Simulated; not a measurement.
# SiN2H (quartet): wave-function methods side by side, cc-pVDZ, part 2 of 2

Gaussian basis; cc-pVDZ, core rule «outside noble gas», up to 7 orbitals frozen. Earlier steps stand in the parts before.

## Step 7: CCSDT(Q) on ROHF

The input, in.yaml:

```yaml
crystal:
  periodic: [false, false, false]
  atoms:
    - {symbol: Si, position_ang: [0.000000, 0.000000, 0.693477]}
    - {symbol: N, position_ang: [0.000000, -0.773207, -0.773173]}
    - {symbol: N, position_ang: [0.000000, 0.773207, -0.773173]}
    - {symbol: H, position_ang: [0.000000, 0.000000, 2.165363]}
basis:
  gaussian: {orbitals: cc-pVDZ}
magnetization: {spin_polarized: false, initial_magnetization: 3}
correlation: {method: ccsdt_q, electrons: outside_noble_gas}
```

On the command line:

```console
> dft run in.yaml --threads 1 --pin off --events-out ev --progress --plain --max-ram 2393MiB
```

Standard output:

```text
Functional definition: HF
  name "HF"
  cite "Fock, Z. Phys. 61, 126 (1930) doi:10.1007/BF01340294"
  parent pbe
  exchange = exact_x
  correlation = 0
975 factors; integrals over basis functions are off by at most 1.6e-7 eV
mean field evaluation 1: about -10832.2318 eV, gradient 1.5e1 eV
mean field evaluation 2: about -10832.2409 eV, gradient 1.5e1 eV
mean field evaluation 4: about -10833.1852 eV, gradient 2.3e0 eV
mean field evaluation 8: about -10833.2090 eV, gradient 1.2e-3 eV
mean field evaluation 16: about -10833.2712 eV, gradient 2.5e0 eV
mean field evaluation 32: about -10832.2323 eV, gradient 1.5e1 eV
mean field evaluation 64: about -10832.9157 eV, gradient 8.8e-1 eV
mean field evaluation 96: about -10832.8074 eV, gradient 5.2e-6 eV
mean field evaluation 128: about -10831.9811 eV, gradient 3.5e-4 eV
mean field evaluation 160: about -10831.6750 eV, gradient 1.9e0 eV
mean field evaluation 192: about -10830.2419 eV, gradient 4.8e-3 eV
mean field evaluation 224: about -10831.4200 eV, gradient 2.9e-2 eV
mean field evaluation 256: about -10830.5499 eV, gradient 7.0e-1 eV
mean field evaluation 288: about -10830.2419 eV, gradient 4.3e-3 eV
mean field evaluation 320: about -10832.8080 eV, gradient 8.8e-2 eV
mean field evaluation 352: about -10831.4199 eV, gradient 1.0e-1 eV
mean field evaluation 384: about -10830.2419 eV, gradient 4.4e-2 eV
mean field evaluation 416: about -10831.8343 eV, gradient 3.2e-1 eV
mean field evaluation 448: about -10831.1585 eV, gradient 7.8e-1 eV
mean field evaluation 480: about -10833.2090 eV, gradient 3.3e-6 eV
mean field -10833.42285436 eV, -398.1209467401 hartree, gradient 2.3e-6 eV, S^2 3.750000; 22 other end points of the search recorded, 0 dependent functions left out
mean field evaluation 512: about -10833.8949 eV, gradient 6.5e-1 eV
mean field evaluation 544: about -10833.6833 eV, gradient 2.0e0 eV
mean field evaluation 576: about -10832.1869 eV, gradient 3.0e0 eV
mean field evaluation 608: about -10833.9052 eV, gradient 3.4e-2 eV
determinant -10833.42285436 eV, -398.1209467401 hartree, with singles and doubles -10844.85684617 eV, -398.5411381889 hartree
determinant -10833.20901815 eV, -398.1130884044 hartree, with singles and doubles -10844.88165791 eV, -398.5420500035 hartree
determinant -10832.80739107 eV, -398.0983288812 hartree, with singles and doubles -10843.04960256 eV, -398.4747232112 hartree
determinant -10831.98109043 eV, -398.0679628928 hartree, with singles and doubles -10843.86166973 eV, -398.5045661291 hartree
determinant -10831.83264365 eV, -398.0625075742 hartree, with singles and doubles -10843.86442951 eV, -398.5046675493 hartree
determinant -10831.53486047 eV, -398.0515642444 hartree, with singles and doubles -10842.49516390 eV, -398.4543479663 hartree
determinant -10831.53025351 eV, -398.0513949415 hartree, with singles and doubles -10843.34113447 eV, -398.4854368111 hartree
determinant -10831.42002953 eV, -398.0473442852 hartree, with singles and doubles -10843.33781759 eV, -398.4853149179 hartree
determinant -10831.16294564 eV, -398.0378966262 hartree, with singles and doubles -10841.65454757 eV, -398.4234558859 hartree
determinant -10830.55777856 eV, -398.0156571463 hartree, with singles and doubles -10840.81537286 eV, -398.3926167840 hartree
determinant -10830.24188642 eV, -398.0040483243 hartree, with singles and doubles -10841.53869610 eV, -398.4191984227 hartree
determinant -10833.42285436 eV, -398.1209467401 hartree, with singles and doubles -10844.89054086 eV, -398.5423764459 hartree
determinant -10833.20901815 eV, -398.1130884044 hartree, with singles and doubles -10844.88125384 eV, -398.5420351540 hartree
7 core orbitals not correlated: weight in the atoms' cores, before any rotation towards them, 1.000 or more for the frozen orbitals, at most 0.000 for the correlated occupied ones
reference -10833.20901815 eV, -398.1130884044 hartree; 9, 6 occupied and 35, 38 virtual orbitals, 975 factors
second order -11.39250497 eV of doubles, -0.35632341 eV of singles
cycle   1  -10.96276342 eV  change    8.0e-1 eV  update   1.4e-1
cycle   2  -11.84313333 eV  change   -8.8e-1 eV  update   8.6e-2
cycle   3  -12.28355282 eV  change   -4.4e-1 eV  update   2.6e-2
cycle   4  -12.27578563 eV  change    7.8e-3 eV  update   1.0e-2
cycle   5  -12.25752808 eV  change    1.8e-2 eV  update   5.7e-3
cycle   6  -12.26527780 eV  change   -7.7e-3 eV  update   2.4e-3
cycle   7  -12.26773089 eV  change   -2.5e-3 eV  update   1.3e-3
cycle   8  -12.26730900 eV  change    4.2e-4 eV  update   5.9e-4
cycle   9  -12.26700527 eV  change    3.0e-4 eV  update   3.2e-4
cycle  10  -12.26704704 eV  change   -4.2e-5 eV  update   1.5e-4
cycle  11  -12.26722916 eV  change   -1.8e-4 eV  update   8.2e-5
cycle  12  -12.26713552 eV  change    9.4e-5 eV  update   4.4e-5
cycle  13  -12.26719566 eV  change   -6.0e-5 eV  update   2.4e-5
cycle  14  -12.26717683 eV  change    1.9e-5 eV  update   1.1e-5
cycle  15  -12.26717746 eV  change   -6.3e-7 eV  update   5.5e-6
cycle  16  -12.26718749 eV  change   -1.0e-5 eV  update   3.2e-6
cycle  17  -12.26718572 eV  change    1.8e-6 eV  update   1.8e-6
perturbative correction -0.08985473 eV, -0.0033021003 hartree
Total energy: -10845.56605860 eV, -398.5672012650 hartree
```

Run time: 4.3 min. Hardware: 1 thread of Arm Neoverse V1, shared host; peak memory 1.4 GiB.

From the report: correlation -12.3570 eV; T1 0.025; largest double amplitude 0.08.

## Step 8: CCSDT(Q) on UHF

Edit in.yaml of step 7 so:

```diff
@@ -9,3 +9,3 @@
   gaussian: {orbitals: cc-pVDZ}
-magnetization: {spin_polarized: false, initial_magnetization: 3}
+magnetization: {spin_polarized: true, initial_magnetization: 3}
 correlation: {method: ccsdt_q, electrons: outside_noble_gas}
```

Launched as before.

Standard output:

```text
Functional definition: HF
  name "HF"
  cite "Fock, Z. Phys. 61, 126 (1930) doi:10.1007/BF01340294"
  parent pbe
  exchange = exact_x
  correlation = 0
975 factors; integrals over basis functions are off by at most 1.6e-7 eV
mean field evaluation 1: about -10832.5085 eV, gradient 1.3e1 eV
mean field evaluation 2: about -10832.5175 eV, gradient 1.3e1 eV
mean field evaluation 4: about -10833.8001 eV, gradient 2.2e0 eV
mean field evaluation 8: about -10833.8740 eV, gradient 1.6e-1 eV
mean field evaluation 16: about -10833.8613 eV, gradient 8.6e-1 eV
mean field evaluation 32: about -10833.8376 eV, gradient 1.9e0 eV
mean field evaluation 64: about -10833.8748 eV, gradient 9.1e-5 eV
mean field evaluation 96: about -10833.8388 eV, gradient 1.8e0 eV
mean field evaluation 128: about -10832.1358 eV, gradient 8.4e0 eV
mean field evaluation 160: about -10832.5374 eV, gradient 2.1e-3 eV
mean field evaluation 192: about -10832.4707 eV, gradient 5.6e-1 eV
mean field evaluation 224: about -10832.1885 eV, gradient 3.3e-3 eV
mean field evaluation 256: about -10832.9857 eV, gradient 3.7e0 eV
mean field evaluation 288: about -10830.8711 eV, gradient 3.8e-2 eV
mean field evaluation 320: about -10830.6607 eV, gradient 6.0e-1 eV
mean field evaluation 352: about -10827.0489 eV, gradient 1.5e1 eV
mean field evaluation 384: about -10829.1716 eV, gradient 1.7e-3 eV
mean field evaluation 416: about -10832.4023 eV, gradient 2.1e-1 eV
mean field evaluation 448: about -10832.1885 eV, gradient 9.9e-3 eV
mean field evaluation 480: about -10832.2046 eV, gradient 5.4e0 eV
mean field evaluation 512: about -10832.1885 eV, gradient 1.5e-2 eV
mean field evaluation 544: about -10830.9435 eV, gradient 9.6e-1 eV
mean field evaluation 576: about -10833.8712 eV, gradient 4.5e-1 eV
mean field evaluation 608: about -10833.1522 eV, gradient 4.6e-4 eV
mean field evaluation 640: about -10830.1393 eV, gradient 2.2e0 eV
mean field evaluation 672: about -10833.1444 eV, gradient 5.5e-2 eV
mean field -10833.90517924 eV, -398.1386718524 hartree, gradient 2.0e-6 eV, S^2 3.826975; 23 other end points of the search recorded, 0 dependent functions left out
determinant -10833.90517924 eV, -398.1386718524 hartree, with singles and doubles -10844.90297386 eV, -398.5428333500 hartree
determinant -10833.87481575 eV, -398.1375560148 hartree, with singles and doubles -10844.92485680 eV, -398.5436375332 hartree
determinant -10833.15222192 eV, -398.1110011812 hartree, with singles and doubles -10843.05324674 eV, -398.4748571322 hartree
determinant -10832.53743270 eV, -398.0884080941 hartree, with singles and doubles -10843.92468734 eV, -398.5068819835 hartree
determinant -10832.53733125 eV, -398.0884043660 hartree, with singles and doubles -10843.92537661 eV, -398.5069073138 hartree
determinant -10832.40172686 eV, -398.0834209964 hartree, with singles and doubles -10843.41669520 eV, -398.4882136167 hartree
determinant -10832.18847794 eV, -398.0755842433 hartree, with singles and doubles -10842.54066657 eV, -398.4560201584 hartree
determinant -10831.47228263 eV, -398.0492645512 hartree, with singles and doubles -10841.66286960 eV, -398.4237617147 hartree
determinant -10830.97664576 eV, -398.0310502319 hartree, with singles and doubles -10841.59038722 eV, -398.4210980365 hartree
determinant -10830.87119765 eV, -398.0271750856 hartree, with singles and doubles -10840.82219468 eV, -398.3928674814 hartree
determinant -10830.67891757 eV, -398.0201089227 hartree, with singles and doubles -10841.01471609 eV, -398.3999425126 hartree
determinant -10833.90517924 eV, -398.1386718524 hartree, with singles and doubles -10844.92139766 eV, -398.5435104121 hartree
determinant -10833.87481575 eV, -398.1375560148 hartree, with singles and doubles -10844.92541832 eV, -398.5436581689 hartree
7 core orbitals not correlated: weight in the atoms' cores, before any rotation towards them, 1.000 or more for the frozen orbitals, at most 0.000 for the correlated occupied ones
reference -10833.87481575 eV, -398.1375560148 hartree; 9, 6 occupied and 35, 38 virtual orbitals, 975 factors
second order -10.57062501 eV of doubles, -0.00000000 eV of singles
cycle   1  -10.37051858 eV  change    2.0e-1 eV  update   1.4e-1
cycle   2  -11.14864073 eV  change   -7.8e-1 eV  update   7.3e-2
cycle   3  -11.63923293 eV  change   -4.9e-1 eV  update   3.2e-2
cycle   4  -11.60740471 eV  change    3.2e-2 eV  update   1.2e-2
cycle   5  -11.59747475 eV  change    9.9e-3 eV  update   6.9e-3
cycle   6  -11.61065121 eV  change   -1.3e-2 eV  update   2.6e-3
cycle   7  -11.61107637 eV  change   -4.3e-4 eV  update   1.3e-3
cycle   8  -11.60978775 eV  change    1.3e-3 eV  update   6.6e-4
cycle   9  -11.61020165 eV  change   -4.1e-4 eV  update   3.3e-4
cycle  10  -11.61013961 eV  change    6.2e-5 eV  update   1.7e-4
cycle  11  -11.61034688 eV  change   -2.1e-4 eV  update   9.2e-5
cycle  12  -11.61037909 eV  change   -3.2e-5 eV  update   4.2e-5
cycle  13  -11.61041621 eV  change   -3.7e-5 eV  update   2.5e-5
cycle  14  -11.61040585 eV  change    1.0e-5 eV  update   1.1e-5
cycle  15  -11.61041632 eV  change   -1.0e-5 eV  update   5.9e-6
cycle  16  -11.61041834 eV  change   -2.0e-6 eV  update   3.2e-6
cycle  17  -11.61041961 eV  change   -1.3e-6 eV  update   1.7e-6
cycle  18  -11.61042125 eV  change   -1.6e-6 eV  update   9.9e-7
perturbative correction -0.08093972 eV, -0.0029744798 hartree
Total energy: -10845.56617672 eV, -398.5672056058 hartree
```

Run time: 99 s. Hardware: 1 thread of Arm Neoverse V1, shared host; peak memory 1.1 GiB.

From the report: ⟨S²⟩ of the determinant 3.841 (pure quartet: 3.75); correlation -11.6914 eV; T1 0.027; largest double amplitude 0.08.

## Step 9: Misses and costs

No level here is safe as a reference; RCCSDT(Q) serves as a yardstick only. Rows without a time are mean-field rows or come out of runs for another level: lower rungs of the coupled-cluster runs, or the Hartree-Fock search. The times of RCCSD(T), UCCSD(T) include forces.

Differences are taken before rounding.

```
   method  energy from the lowest ROHF (kJ/mol)  from RCCSDT(Q) (kJ/mol)     time
      UHF                                -46.5                  +1125.1    2.1 s
     RMP2                              -1113.0                    +58.7         
     UMP2                              -1063.5                   +108.1         
     CISD                               -958.8                   +212.9     23 s
    RCCSD                              -1105.6                    +66.1         
    UCCSD                              -1109.8                    +61.8         
 RCCSD(T)                              -1163.1                     +8.5     18 s
 UCCSD(T)                              -1162.5                     +9.1     19 s
  BCCD(T)                              -1162.9                     +8.8     15 s
   RCCSDT                              -1163.0                     +8.7         
   UCCSDT                              -1163.9                     +7.8         
RCCSDT(Q)                              -1171.7                        0  4.3 min
UCCSDT(Q)                              -1171.7                      0.0     99 s
```

Among the levels timed on like hardware and quicker than the yardstick, those that no quicker one beats, quickest first: UHF (2.1 s, +1125.1 kJ/mol); BCCD(T) (15 s, +8.8 kJ/mol); RCCSD(T) (18 s, +8.5 kJ/mol); UCCSDT(Q) (99 s, 0.0 kJ/mol).


## Step 10: Outcome

The summary covers parts 1 to 2.

| quantity | value |
| --- | --- |
| RCCSDT(Q) from the ROHF energy | -12.1434 eV |
| RMP2 from RCCSDT(Q) | +58.7 kJ/mol |
| UMP2 from RCCSDT(Q) | +108.1 kJ/mol |
| RCCSD from RCCSDT(Q) | +66.1 kJ/mol |
| RCCSD(T) from RCCSDT(Q) | +8.5 kJ/mol |
| UCCSD(T) from RCCSDT(Q) | +9.1 kJ/mol |
| UCCSDT(Q) from RCCSDT(Q) | 0.0 kJ/mol |
| T1 diagnostic | 0.024 |

What this shows: RCCSD(T) lands +8.5 kJ/mol from the yardstick (0.7 % of the correlation energy). Coupled cluster took another determinant than the lowest Hartree-Fock one. Warnings: coupled cluster took another determinant than the lowest.

With open shells the CI space here admits some higher excitations, so it is larger than plain CISD.
